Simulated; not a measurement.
Rock-salt MgSe

The numbers are results of HSE06 (PAW), not measurements.

Settings: plane-wave cutoff 500 eV, 8×8×8 k mesh, gaussian smearing 0.02 eV, scalar-relativistic PAW data made under PBE.

Cell: relaxed at this level.

```
Property                                  Result
-------------------  ---------------------------
volume per atom                    20.40 Å³/atom
lattice parameter a                      5.465 Å
band gap             2.66 eV (on the SCF k mesh)
```

Measured, for comparison: equilibrium volume per atom 20.35 Å³/atom, lattice constant a 5.46 Å (room temperature, not corrected to a static lattice; as tabulated in Lucero et al. (2012), arXiv:1111.4515). Computed (rounded) less measured: equilibrium volume per atom +0.2 %, lattice constant a +0.1 %.

Spin–orbit coupling is not included.

Computed values are for the static lattice.

It cost very roughly 7 core-minutes of CPU time.
